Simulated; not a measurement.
InSb (zinc blende, F-43m), PBEsol (plane waves, PAW), all energies at zero smearing, with the estimated change up to a 700 eV cutoff added, with one set of potentials and settings (totals compare only within such a set). Cell of 2 atoms (1 In, 1 Sb): -11933.790 eV.

| element | reference phase | E (eV/atom) |
|---|---|---|
| In | I4/mmm, 1 atoms in the cell | -5525.4724 |
| Sb | R-3m, 2 atoms in the cell | -6408.1643 |

Formation energy per atom, worked out: (-11933.790 − 1×(-5525.4724) − 1×(-6408.1643))/2 = -0.077 eV/atom (-7 kJ per mol of atoms), at 0 K, without zero-point energy or fitted corrections.

Measured, for comparison: ΔH_f (eV/atom) -0.16 [room temperature; 298 K; as given in Yubo Zhang, Daniil A. Kitchaev, Julia Yang et al., npj Computational Materials (2018), doi:10.1038/s41524-018-0065-z] against -0.08. The calculation is for a static lattice.

Symmetry was held in the PBEsol relaxation. The references are the lowest solids computed at this level, not always the standard phases. Scalar-relativistic: spin–orbit coupling is off unless named, which matters more the heavier the elements.

Potentials: the earlier of the program's two PAW sets. The files were generated under PBE; for other functionals the program regenerates the frozen cores, and for LDA and PBEsol the local potential too.
